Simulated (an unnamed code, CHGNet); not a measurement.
**1T (CdI2-type) PtSe2: properties by level of theory**

Reference values: lattice constant a 3.727 Å (measured, temperature not stated, not corrected to a static lattice; as tabulated in Björkman (2014), arXiv:1406.2436); lattice parameter c 5.074 Å (measured, temperature not stated, zero-point anharmonic expansion removed (computed with revB86b-DF2); no thermal correction; as tabulated in Björkman (2014), arXiv:1406.2436).

```tsv
level (code)	equilibrium lattice constant a (Å)	lattice parameter c (Å)
CHGNet-r²SCAN	3.654	5.479
BLYP (unnamed code)	?	9.663
revPBE (unnamed code)	3.771	8.6
PBE-D3(BJ) (unnamed code)	3.772	4.820
r²SCAN+rVV10 (unnamed code)	3.727	5.293
```

**Question.** One entry is withheld; supply it.

**Answer.** 
- BLYP (unnamed code), equilibrium lattice constant a (Å): 3.820

Differences from the reference values (errors of the level alone only where the reference is corrected to a static lattice):

```tsv
level	lattice constant a (%)	lattice parameter c (%)
CHGNet-r²SCAN	-1.96	+7.98
BLYP	+2.50	+90
revPBE	+1.18	+70
PBE-D3(BJ)	+1.21	-5.01
r²SCAN+rVV10	0.00	+4.32
```

Nearest: lattice constant a, not ranked (reference at room or unstated temperature); lattice parameter c, not ranked (reference at room or unstated temperature). Values with a doubt, or to which a potential was fitted, aren't ranked.

Machine-learned potentials (CHGNet-r²SCAN) are trained on DFT data: a solid inside that data is no test of them.

Caveats: the layers are hardly bound, so the energy is nearly flat along c and the printed c is only rough (BLYP, revPBE); the cell comes from a level without a dispersion term, which matters for the spacing of layers, chains or molecules (BLYP, revPBE). The unnamed code's density-functional and Hartree–Fock values are scalar-relativistic unless marked +SOC, with PAW data made under PBE.

Differences are worked out from the printed values.

Static lattice: no zero-point or thermal effects.
